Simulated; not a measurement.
# CH₂N (doublet): correlated methods under varied settings at distance H1–H2 along a hydrogen transfer = 0.693 Å

What do other methods and options give for CH₂N (doublet) at this geometry, and how long do they take?

Computed with an electronic-structure code, Gaussian basis. Level: the settings change from run to run.

6 further runs of the same task are left out: 1 for a known fault of the program, 1 for a mislabelled method, 4 that didn't finish.

### Step 1. The system

The geometry derives from fragments relaxed apart (PBE0/def2-TZVP) and kept rigid, so it is no stationary point. A hydrogen atom is moved between rigid fragments.

4 atoms, charge 0, spin multiplicity 2.

Atoms are counted from 1 here; the program's logs count them from 0.

Bond lengths: H1–H2 0.693 Å, N3–C4 1.160 Å.

### Step 2. CASCI(3,2)/STO-3G

in.yaml reads:

```yaml
crystal:
  periodic: [false, false, false]
  atoms:
    - {symbol: H, position_ang: [0.000000, 0.000000, -1.514771]}
    - {symbol: H, position_ang: [0.000000, 0.000000, -0.821771]}
    - {symbol: N, position_ang: [0.000000, 0.000000, 1.748313]}
    - {symbol: C, position_ang: [0.000000, 0.000000, 0.588229]}
basis:
  gaussian: {orbitals: STO-3G}
magnetization: {spin_polarized: false, initial_magnetization: 1}
correlation: {active_space: {window: {electrons: 3, orbitals: 2}, fixed_orbitals: true}}
scf: {lower_state_search: off}
output: {forces: true}
```

Run with:

```
> dft run in.yaml --threads 1 --pin off --events-out ev --progress --plain --max-ram 2393MiB
```

Output:

```text
Functional definition: HF
  name "HF"
  cite "Fock, Z. Phys. 61, 126 (1930) doi:10.1007/BF01340294"
  parent pbe
  exchange = exact_x
  correlation = 0
these checks for a lower state are left out or cut short: starts, cluster_reference, orbital_swaps, neighbouring_geometries, increment
157 factors; integrals over basis functions are off by at most 3.8e-5 eV
mean field evaluation 1: about -2503.3811 eV, gradient 2.5e1 eV
mean field evaluation 2: about -2503.4103 eV, gradient 2.5e1 eV
mean field evaluation 4: about -2505.3881 eV, gradient 3.5e0 eV
mean field evaluation 8: about -2505.6160 eV, gradient 1.0e-1 eV
mean field -2505.61618842 eV, -92.0796965569 hartree, gradient 1.8e-6 eV, S^2 0.750000; 0 other end points of the search recorded, 0 dependent functions left out
reference -2505.61618842 eV, -92.0796965569 hartree; 8, 7 occupied and 4, 5 virtual orbitals, 157 factors
state -2505.61618842 eV, -92.0796965569 hartree
the calculation of the forces begins
WARN: the results are in doubt because the space or a class takes a part of the degenerate orbitals at -11.9644 eV
Total energy: -2505.61618842 eV, -92.0796965569 hartree
Atom 0 at     0.000000     0.000000    -1.514771 Å, force     0.000000    -0.000000    -3.967548 eV/Å
Atom 1 at     0.000000     0.000000    -0.821771 Å, force     0.000000     0.000000     1.758805 eV/Å
Atom 2 at     0.000000     0.000000     1.748313 Å, force     0.000000     0.000000     0.246607 eV/Å
Atom 3 at     0.000000     0.000000     0.588229 Å, force    -0.000000    -0.000000     1.962136 eV/Å
Dipole moment:    -0.000000    -0.000000    -0.486608 e Å
In doubt: the space or a class takes a part of the degenerate orbitals at -11.9644 eV
Checks for a lower state left out: starts, cluster_reference, orbital_swaps, neighbouring_geometries, increment
```

Wall time 0.15 s (1 thread of Intel Xeon Platinum 8488C, shared host).

From the report: 1 determinant; active occupations 2.00, 1.00. With so small a space the active step adds no correlation: the energy is the mean field's. The program marks this result as in doubt; its last lines say why.

### Step 3. CASSCF(3,4)/cc-pVDZ

Edit in.yaml of step 2 so:

```diff
@@ -8,6 +8,6 @@
 basis:
-  gaussian: {orbitals: STO-3G}
+  gaussian: {orbitals: cc-pVDZ, fitting: {mean_field: def2-universal-jkfit}}
 magnetization: {spin_polarized: false, initial_magnetization: 1}
-correlation: {active_space: {window: {electrons: 3, orbitals: 2}, fixed_orbitals: true}}
-scf: {lower_state_search: off}
+correlation: {active_space: {window: {electrons: 3, orbitals: 4}}}
+scf: {lower_state_search: full}
 output: {forces: true}
```

The command is unchanged.

Output, shortened:

```text
Functional definition: HF
  name "HF"
  cite "Fock, Z. Phys. 61, 126 (1930) doi:10.1007/BF01340294"
  parent pbe
[...]
188 factors; integrals over basis functions are off by at most 2.2e-1 eV
[...]
mean field -2538.70106852 eV, -93.2955434747 hartree, gradient 7.3e-7 eV, S^2 0.750000; 10 other end points of the search recorded, 0 dependent functions left out
reference -2538.70106852 eV, -93.2955434747 hartree; 8, 7 occupied and 30, 31 virtual orbitals, 188 factors
state -2539.66562398 eV, -93.3309902341 hartree
[...]
Total energy: -2539.66562398 eV, -93.3309902341 hartree
Atom 0 at     0.000000     0.000000    -1.514771 Å, force    -0.000000    -0.000000    -4.758919 eV/Å
Atom 1 at     0.000000     0.000000    -0.821771 Å, force    -0.000000     0.000000     3.305194 eV/Å
Atom 2 at     0.000000     0.000000     1.748313 Å, force    -0.000000    -0.000000    -1.065277 eV/Å
Atom 3 at     0.000000     0.000000     0.588229 Å, force     0.000000     0.000000     2.519002 eV/Å
Dipole moment:    -0.000000     0.000000    -0.623199 e Å
```

It took 1.6 s on 1 thread of Intel Xeon Platinum 8488C, shared host.

From the report: 24 determinants; active occupations 1.92, 1.00, 0.08, 0.00.

### Step 4. CISDT/STO-3G

in.yaml reads:

```yaml
crystal:
  periodic: [false, false, false]
  atoms:
    - {symbol: H, position_ang: [0.000000, 0.000000, -1.514771]}
    - {symbol: H, position_ang: [0.000000, 0.000000, -0.821771]}
    - {symbol: N, position_ang: [0.000000, 0.000000, 1.748313]}
    - {symbol: C, position_ang: [0.000000, 0.000000, 0.588229]}
basis:
  gaussian: {orbitals: STO-3G}
magnetization: {spin_polarized: false, initial_magnetization: 1}
correlation: {active_space: {ras: {orbitals: [5, 1, 4], electrons: 11, max_holes: 3, max_particles: 3}, fixed_orbitals: true}}
scf: {lower_state_search: off}
```

Launched as before.

Output:

```text
Functional definition: HF
  name "HF"
  cite "Fock, Z. Phys. 61, 126 (1930) doi:10.1007/BF01340294"
  parent pbe
  exchange = exact_x
  correlation = 0
these checks for a lower state are left out or cut short: stability, starts, cluster_reference, orbital_swaps, neighbouring_geometries, increment
157 factors; integrals over basis functions are off by at most 3.8e-5 eV
mean field evaluation 1: about -2503.3811 eV, gradient 2.5e1 eV
mean field evaluation 2: about -2503.4103 eV, gradient 2.5e1 eV
mean field evaluation 4: about -2505.3881 eV, gradient 3.5e0 eV
mean field evaluation 8: about -2505.6160 eV, gradient 1.0e-1 eV
mean field -2505.61618842 eV, -92.0796965569 hartree, gradient 1.8e-6 eV, S^2 0.750000; 0 other end points of the search recorded, 0 dependent functions left out
reference -2505.61618842 eV, -92.0796965569 hartree; 8, 7 occupied and 4, 5 virtual orbitals, 157 factors
state -2510.37046975 eV, -92.2544131730 hartree
Total energy: -2510.37046975 eV, -92.2544131730 hartree
Checks for a lower state left out: stability, starts, cluster_reference, orbital_swaps, neighbouring_geometries, increment
```

Run time: 0.75 s. Hardware: 1 thread of Intel Xeon Platinum 8488C, shared host.

From the report: 1,890 determinants.

### Step 5. BCCD(T) on ROHF/cc-pVDZ

in.yaml reads:

```yaml
crystal:
  periodic: [false, false, false]
  atoms:
    - {symbol: H, position_ang: [0.000000, 0.000000, -1.514771]}
    - {symbol: H, position_ang: [0.000000, 0.000000, -0.821771]}
    - {symbol: N, position_ang: [0.000000, 0.000000, 1.748313]}
    - {symbol: C, position_ang: [0.000000, 0.000000, 0.588229]}
basis:
  gaussian: {orbitals: cc-pVDZ}
magnetization: {spin_polarized: false, initial_magnetization: 1}
correlation: {method: bccd_t, electrons: outside_noble_gas}
scf: {omitted_lower_state_checks: [cluster_reference]}
```

The command is unchanged.

Output, shortened:

```text
Functional definition: HF
  name "HF"
  cite "Fock, Z. Phys. 61, 126 (1930) doi:10.1007/BF01340294"
  parent pbe
[...]
355 factors; integrals over basis functions are off by at most 1.1e-3 eV
[...]
mean field -2538.70224412 eV, -93.2955866772 hartree, gradient 7.4e-7 eV, S^2 0.750000; 5 other end points of the search recorded, 0 dependent functions left out
2 core orbitals not correlated: weight in the atoms' cores, before any rotation towards them, 1.000 or more for the frozen orbitals, at most 0.000 for the correlated occupied ones
reference -2538.70224412 eV, -93.2955866772 hartree; 6, 5 occupied and 30, 31 virtual orbitals, 355 factors
second order -8.23602003 eV of doubles, -0.13985014 eV of singles
cycle   1  -8.28887347 eV  change    9.2e-2 eV  update   9.7e-2
[...]
cycle  14  -8.71432817 eV  change   -1.7e-6 eV  update   7.9e-6
perturbative correction -0.41112656 eV, -0.0151086223 hartree
Total energy: -2547.82769884 eV, -93.6309409528 hartree
Checks for a lower state left out: cluster_reference
```

Wall time 1.9 s (1 thread of Intel Xeon Platinum 8488C, shared host).

From the report: correlation -9.1255 eV; largest double amplitude 0.10.

### Step 6. BCCD on UHF/def2-SVP

in.yaml reads:

```yaml
crystal:
  periodic: [false, false, false]
  atoms:
    - {symbol: H, position_ang: [0.000000, 0.000000, -1.514771]}
    - {symbol: H, position_ang: [0.000000, 0.000000, -0.821771]}
    - {symbol: N, position_ang: [0.000000, 0.000000, 1.748313]}
    - {symbol: C, position_ang: [0.000000, 0.000000, 0.588229]}
basis:
  gaussian: {orbitals: def2-SVP}
magnetization: {spin_polarized: true, initial_magnetization: 1}
hamiltonian: {pseudopotentials: {relativity: scalar}}
correlation: {method: bccd, electrons: outside_noble_gas}
```

Same command.

Output, shortened:

```text
Functional definition: HF
  name "HF"
  cite "Fock, Z. Phys. 61, 126 (1930) doi:10.1007/BF01340294"
  parent pbe
[...]
392 factors; integrals over basis functions are off by at most 6.5e-4 eV
[...]
mean field -2538.05074814 eV, -93.2716446416 hartree, gradient 2.1e-6 eV, S^2 1.095338; 5 other end points of the search recorded, 0 dependent functions left out
determinant -2538.05074814 eV, -93.2716446416 hartree, with singles and doubles -2546.26417413 eV, -93.5734824795 hartree
determinant -2535.69889401 eV, -93.1852155963 hartree, with singles and doubles -2543.32925400 eV, -93.4656261541 hartree
2 core orbitals not correlated: weight in the atoms' cores, before any rotation towards them, 1.000 or more for the frozen orbitals, at most 0.000 for the correlated occupied ones
reference -2538.05074814 eV, -93.2716446416 hartree; 6, 5 occupied and 30, 31 virtual orbitals, 392 factors
second order -7.17045751 eV of doubles, -0.00000000 eV of singles
cycle   1  -8.15130015 eV  change    6.2e-2 eV  update   3.2e-2
[...]
cycle  13  -8.17877443 eV  change    4.4e-6 eV  update   6.8e-6
WARN: the results are in doubt because among natural orbitals full CI differs from the method by -0.090 eV
Total energy: -2546.22952257 eV, -93.5722090580 hartree
Relativity: scalar
In doubt: among natural orbitals full CI differs from the method by -0.090 eV
```

Wall time 3 s (1 thread of Intel Xeon Platinum 8488C, shared host).

From the report: ⟨S²⟩ of the determinant 1.095 (pure doublet: 0.75); correlation -8.1788 eV; largest double amplitude 0.10. The program marks this result as in doubt; its last lines say why.

### Step 7. MP2 on UHF/def2-mTZVP

Edit in.yaml of step 6 so:

```diff
@@ -8,5 +8,5 @@
 basis:
-  gaussian: {orbitals: def2-SVP}
+  gaussian: {orbitals: def2-mTZVP}
 magnetization: {spin_polarized: true, initial_magnetization: 1}
-hamiltonian: {pseudopotentials: {relativity: scalar}}
-correlation: {method: bccd, electrons: outside_noble_gas}
+correlation: {method: mp2, electrons: all}
+output: {forces: true}
```

The command is unchanged.

Output, shortened:

```text
Functional definition: HF
  name "HF"
  cite "Fock, Z. Phys. 61, 126 (1930) doi:10.1007/BF01340294"
  parent pbe
[...]
404 factors; integrals over basis functions are off by at most 1.2e-3 eV
[...]
mean field -2539.78055922 eV, -93.3352140263 hartree, gradient 2.4e-6 eV, S^2 1.096734; 5 other end points of the search recorded, 0 dependent functions left out
reference -2539.78055922 eV, -93.3352140263 hartree; 8, 7 occupied and 36, 37 virtual orbitals, 404 factors
second order -8.20638343 eV of doubles, -0.00000000 eV of singles
[...]
Total energy: -2547.98694265 eV, -93.6367930547 hartree
Atom 0 at     0.000000     0.000000    -1.514771 Å, force     0.000000    -0.000000    -5.372461 eV/Å
Atom 1 at     0.000000     0.000000    -0.821771 Å, force    -0.000000     0.000000     5.077668 eV/Å
Atom 2 at     0.000000     0.000000     1.748313 Å, force     0.000000     0.000000    -6.122347 eV/Å
Atom 3 at     0.000000     0.000000     0.588229 Å, force    -0.000000    -0.000000     6.417140 eV/Å
Dipole moment:     0.000000    -0.000000    -0.778182 e Å
```

It took 1.1 s on 1 thread of Intel Xeon Platinum 8488C, shared host.

From the report: ⟨S²⟩ of the determinant 1.097 (pure doublet: 0.75).

### Step 8. BCCD on ROHF/cc-pVDZ

Edit in.yaml of step 7 so:

```diff
@@ -8,5 +8,5 @@
 basis:
-  gaussian: {orbitals: def2-mTZVP}
-magnetization: {spin_polarized: true, initial_magnetization: 1}
-correlation: {method: mp2, electrons: all}
+  gaussian: {orbitals: cc-pVDZ}
+magnetization: {spin_polarized: false, initial_magnetization: 1}
+correlation: {method: bccd, electrons: outside_noble_gas, diis_vectors: 12}
 output: {forces: true}
```

Same command.

Output, shortened:

```text
Functional definition: HF
  name "HF"
  cite "Fock, Z. Phys. 61, 126 (1930) doi:10.1007/BF01340294"
  parent pbe
[...]
355 factors; integrals over basis functions are off by at most 1.1e-3 eV
[...]
mean field -2538.70224412 eV, -93.2955866772 hartree, gradient 7.4e-7 eV, S^2 0.750000; 5 other end points of the search recorded, 0 dependent functions left out
[...]
determinant -2538.70224412 eV, -93.2955866772 hartree, with singles and doubles -2547.45458515 eV, -93.6172292776 hartree
determinant -2536.93684918 eV, -93.2307096096 hartree, with singles and doubles -2544.61120099 eV, -93.5127368370 hartree
2 core orbitals not correlated: weight in the atoms' cores, before any rotation towards them, 1.000 or more for the frozen orbitals, at most 0.000 for the correlated occupied ones
reference -2538.70224412 eV, -93.2955866772 hartree; 6, 5 occupied and 30, 31 virtual orbitals, 355 factors
second order -8.23602003 eV of doubles, -0.13985014 eV of singles
cycle   1  -8.70825724 eV  change    4.4e-2 eV  update   1.5e-2
[...]
cycle  12  -8.71432821 eV  change    3.3e-6 eV  update   1.2e-6
[...]
Total energy: -2547.41657233 eV, -93.6158323321 hartree
Atom 0 at     0.000000     0.000000    -1.514771 Å, force    -0.000000    -0.000000    -5.781136 eV/Å
Atom 1 at     0.000000     0.000000    -0.821771 Å, force    -0.000000    -0.000000     4.820398 eV/Å
Atom 2 at     0.000000     0.000000     1.748313 Å, force    -0.000000     0.000000     2.125862 eV/Å
Atom 3 at     0.000000     0.000000     0.588229 Å, force     0.000000    -0.000000    -1.165123 eV/Å
Dipole moment:     0.000000     0.000000    -0.565575 e Å
```

It took 6.5 s on 1 thread of Intel Xeon Platinum 8488C, shared host.

From the report: correlation -8.7143 eV; largest double amplitude 0.10.

### Step 9. BCCD(T) on ROHF/def2-SVP

Edit in.yaml of step 8 so:

```diff
@@ -8,5 +8,4 @@
 basis:
-  gaussian: {orbitals: cc-pVDZ}
+  gaussian: {orbitals: def2-SVP}
 magnetization: {spin_polarized: false, initial_magnetization: 1}
-correlation: {method: bccd, electrons: outside_noble_gas, diis_vectors: 12}
-output: {forces: true}
+correlation: {method: bccd_t, electrons: all}
```

The command is unchanged.

Output, shortened:

```text
Functional definition: HF
  name "HF"
  cite "Fock, Z. Phys. 61, 126 (1930) doi:10.1007/BF01340294"
  parent pbe
[...]
392 factors; integrals over basis functions are off by at most 6.5e-4 eV
[...]
mean field -2536.40303725 eV, -93.2110923830 hartree, gradient 2.7e-6 eV, S^2 0.750000; 5 other end points of the search recorded, 0 dependent functions left out
[...]
determinant -2536.40303725 eV, -93.2110923830 hartree, with singles and doubles -2545.25906991 eV, -93.5365455807 hartree
determinant -2534.49003112 eV, -93.1407907046 hartree, with singles and doubles -2542.30270980 eV, -93.4279013504 hartree
reference -2536.40303725 eV, -93.2110923830 hartree; 8, 7 occupied and 30, 31 virtual orbitals, 392 factors
second order -8.37071018 eV of doubles, -0.14128460 eV of singles
cycle   1  -8.81302982 eV  change    4.3e-2 eV  update   1.4e-2
[...]
cycle  10  -8.81834243 eV  change    6.7e-6 eV  update   7.9e-6
perturbative correction -0.41057040 eV, -0.0150881841 hartree
Total energy: -2545.63195008 eV, -93.5502486740 hartree
```

It took 3.9 s on 1 thread of Intel Xeon Platinum 8488C, shared host.

From the report: correlation -9.2289 eV; largest double amplitude 0.10.

### Step 10. All runs side by side

Where basis and cores are those of an earlier RCCSDT(Q)/cc-pVDZ run (-2547.8879 eV), and the state is the same kind, the miss against it is given. † marks a result that the program doubts.

```
                                  level         correlated  functions  energy (eV)  from RCCSDT(Q) (meV)    time
                    CASCI(3,2)/STO-3G †                            12   -2505.6162                        0.15 s
                    CASSCF(3,4)/cc-pVDZ                            38   -2539.6656                8222.3   1.6 s
                           CISDT/STO-3G  outside noble gas         12   -2510.3705                        0.75 s
                BCCD(T) on ROHF/cc-pVDZ  outside noble gas         38   -2547.8277                  60.2   1.9 s
BCCD on UHF/def2-SVP (relativity set) †  outside noble gas         38   -2546.2295                           3 s
                  MP2 on UHF/def2-mTZVP                all         44   -2547.9869                         1.1 s
                   BCCD on ROHF/cc-pVDZ  outside noble gas         38   -2547.4166                 471.3   6.5 s
               BCCD(T) on ROHF/def2-SVP                all         38   -2545.6320                         3.9 s
```

### Step 11. Results

```
quantity                        value
    runs                            8
quickest  CASCI(3,2)/STO-3G †, 0.15 s
 slowest  BCCD on ROHF/cc-pVDZ, 6.5 s
```

Total energies in different bases, with other cores or another treatment of relativity can't be set against each other. BCCD on ROHF/cc-pVDZ took 43 times as long as CASCI(3,2)/STO-3G †; the jobs differ in more than the method. Among the correlated runs with a miss given, it spans +60 to +471 meV. Hartree-Fock, CASSCF and CASCI lack dynamic correlation by design.
